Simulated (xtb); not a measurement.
xtb input (GFN1-xTB):

```bash
xtb mol.xyz --gfn 1 --sp --chrg 0 --uhf 1
```
mol.xyz:
```
8

C      1.33588083     0.17663357     0.00811228
C      0.05820264     0.43851080    -0.00811815
H      2.26699010     0.71990471     0.00550453
H     -0.25405481     1.48851309    -0.03147361
C     -1.05503693    -0.57138509     0.00208581
H     -0.66476666    -1.58771845     0.02545578
H     -1.69884812    -0.42434069     0.87312388
H     -1.68359975    -0.45891440    -0.88509024
```

Output:

```
-----------------------------------------------------------
     |                   =====================                   |
     |                           x T B                           |
     |                   =====================                   |
     |                         S. Grimme                         |
     |          Mulliken Center for Theoretical Chemistry        |
     |                    University of Bonn                     |
      -----------------------------------------------------------

   xtb is free software: you can redistribute it and/or modify it under
   the terms of the GNU Lesser General Public License as published by
   the Free Software Foundation, either version 3 of the License, or
   (at your option) any later version.

   xtb is distributed in the hope that it will be useful,
   but WITHOUT ANY WARRANTY; without even the implied warranty of
   MERCHANTABILITY or FITNESS FOR A PARTICULAR PURPOSE.  See the
   GNU Lesser General Public License for more details.

   Cite this work as:
   * C. Bannwarth, E. Caldeweyher, S. Ehlert, A. Hansen, P. Pracht,
     J. Seibert, S. Spicher, S. Grimme, WIREs Comput. Mol. Sci., 2020, 11,
     e01493. DOI: 10.1002/wcms.1493

   for GFN2-xTB:
   * C. Bannwarth, S. Ehlert and S. Grimme., J. Chem. Theory Comput., 2019,
     15, 1652-1671. DOI: 10.1021/acs.jctc.8b01176
   for GFN1-xTB:
   * S. Grimme, C. Bannwarth, P. Shushkov, J. Chem. Theory Comput., 2017,
     13, 1989-2009. DOI: 10.1021/acs.jctc.7b00118
   for GFN0-xTB:
   * P. Pracht, E. Caldeweyher, S. Ehlert, S. Grimme, ChemRxiv, 2019, preprint.
     DOI: 10.26434/chemrxiv.8326202.v1
   for GFN-FF:
   * S. Spicher and S. Grimme, Angew. Chem. Int. Ed., 2020, 59, 15665-15673.
     DOI: 10.1002/anie.202004239

   for ALPB and GBSA implicit solvation:
   * S. Ehlert, M. Stahn, S. Spicher, S. Grimme, J. Chem. Theory Comput.,
     2021, 17, 4250-4261. DOI: 10.1021/acs.jctc.1c00471

   for ddCOSMO and CPCM-X implicit solvation:
   * M. Stahn, S. Ehlert, S. Grimme, J. Phys. Chem. A,
     2023, XX, XXXX-XXXX. DOI: 10.1021/acs.jpca.3c04382

   for DFT-D4:
   * E. Caldeweyher, C. Bannwarth and S. Grimme, J. Chem. Phys., 2017,
     147, 034112. DOI: 10.1063/1.4993215
   * E. Caldeweyher, S. Ehlert, A. Hansen, H. Neugebauer, S. Spicher,
     C. Bannwarth and S. Grimme, J. Chem. Phys., 2019, 150, 154122.
     DOI: 10.1063/1.5090222
   * E. Caldeweyher, J.-M. Mewes, S. Ehlert and S. Grimme, Phys. Chem. Chem. Phys.
     2020, 22, 8499-8512. DOI: 10.1039/D0CP00502A

   for sTDA-xTB:
   * S. Grimme and C. Bannwarth, J. Chem. Phys., 2016, 145, 054103.
     DOI: 10.1063/1.4959605

   in the mass-spec context:
   * V. Asgeirsson, C. Bauer and S. Grimme, Chem. Sci., 2017, 8, 4879.
[...]
        13                         -0.0811830              -2.2091
        14                         -0.0654164              -1.7801
       ...                                ...                  ...
        22                          0.7126080              19.3911
      -------------------------------------------------------------
                  HL-Gap            0.1264315 Eh            3.4404 eV
             Fermi-level           -0.3417449 Eh           -9.2994 eV

 SCC (total)                   0 d,  0 h,  0 min,  0.007 sec
 SCC setup                      ...        0 min,  0.000 sec (  2.139%)
 Dispersion                     ...        0 min,  0.000 sec (  0.986%)
 classical contributions        ...        0 min,  0.000 sec (  1.074%)
 integral evaluation            ...        0 min,  0.001 sec ( 21.698%)
 iterations                     ...        0 min,  0.002 sec ( 30.057%)
 molecular gradient             ...        0 min,  0.003 sec ( 39.913%)
 printout                       ...        0 min,  0.000 sec (  3.782%)

         :::::::::::::::::::::::::::::::::::::::::::::::::::::
         ::                     SUMMARY                     ::
         :::::::::::::::::::::::::::::::::::::::::::::::::::::
         :: total energy              -8.903963619606 Eh    ::
         :: gradient norm              0.017913490852 Eh/a0 ::
         :: HOMO-LUMO gap              3.440375011429 eV    ::
         ::.................................................::
         :: SCC energy                -9.056077895807 Eh    ::
         :: -> electrostatic           0.000943290566 Eh    ::
         :: repulsion energy           0.153807159616 Eh    ::
         :: dispersion energy         -0.001692883416 Eh    ::
         :: halogen bond corr.         0.000000000000 Eh    ::
         :: add. restraining           0.000000000000 Eh    ::
         :: total charge              -0.000000000000 e     ::
         :::::::::::::::::::::::::::::::::::::::::::::::::::::

           -------------------------------------------------
          |                Property Printout                |
           -------------------------------------------------

    * Orbital Energies and Occupations

         #    Occupation            Energy/Eh            Energy/eV
      -------------------------------------------------------------
         1        2.0000           -0.6484342             -17.6448
         2        2.0000           -0.6229731             -16.9520
         3        2.0000           -0.5745931             -15.6355
         4        2.0000           -0.5525803             -15.0365
         5        2.0000           -0.5314680             -14.4620
         6        2.0000           -0.5060037             -13.7691
         7        2.0000           -0.4968924             -13.5211
         8        2.0000           -0.4340602             -11.8114
         9        1.0000           -0.3531169              -9.6088 (HOMO)
        10                         -0.2266855              -6.1684 (LUMO)
        11                         -0.1314255              -3.5763
        12                         -0.0973708              -2.6496
        13                         -0.0811830              -2.2091
        14                         -0.0654164              -1.7801
        15                         -0.0583882              -1.5888
        16                          0.1141120               3.1051
        17                          0.2208146               6.0087
Note: The following floating-point exceptions are signalling: IEEE_DENORMAL
normal termination of xtb
        18                          0.2592913               7.0557
        19                          0.3186144               8.6699
        20                          0.3831987              10.4274
       ...                                ...                  ...
        22                          0.7126080              19.3911
      -------------------------------------------------------------
                  HL-Gap            0.1264315 Eh            3.4404 eV
             Fermi-level           -0.3417449 Eh           -9.2994 eV

  Mulliken/CM5 charges         n(s)   n(p)   n(d)
     1C    -0.11049 -0.16549   1.165  2.945  0.000
     2C    -0.01299 -0.07342   1.060  2.953  0.000
     3H     0.04325  0.09544   0.957  0.000  0.000
     4H     0.04899  0.10340   0.951  0.000  0.000
     5C    -0.07442 -0.22024   1.004  3.070  0.000
     6H     0.03491  0.08723   0.965  0.000  0.000
     7H     0.03538  0.08654   0.965  0.000  0.000
     8H     0.03538  0.08654   0.965  0.000  0.000

Wiberg/Mayer (AO) data.
largest (>0.10) Wiberg bond orders for each atom

 ---------------------------------------------------------------------------
     #   Z sym  total        # sym  WBO       # sym  WBO       # sym  WBO
 ---------------------------------------------------------------------------
     1   6 C    3.237 --     2 C    2.075     3 H    0.992
     2   6 C    3.993 --     1 C    2.075     5 C    1.004     4 H    0.905
     3   1 H    1.009 --     1 C    0.992
     4   1 H    0.996 --     2 C    0.905
     5   6 C    3.996 --     2 C    1.004     6 H    0.986     8 H    0.975
                             7 H    0.975
     6   1 H    1.009 --     5 C    0.986
     7   1 H    1.008 --     5 C    0.975
     8   1 H    1.008 --     5 C    0.975
 ---------------------------------------------------------------------------

Topologies differ in total number of bonds
Writing topology from bond orders to xtbtopo.mol

 dipole moment from electron density (au)
     X       Y       Z
  -0.3143   0.2554  -0.0077  total (Debye):    1.029

           -------------------------------------------------
          | TOTAL ENERGY               -8.903963619606 Eh   |
          | GRADIENT NORM               0.017913490852 Eh/α |
          | HOMO-LUMO GAP               3.440375011429 eV   |
           -------------------------------------------------

------------------------------------------------------------------------
------------------------------------------------------------------------
 total:
 SCF:
```
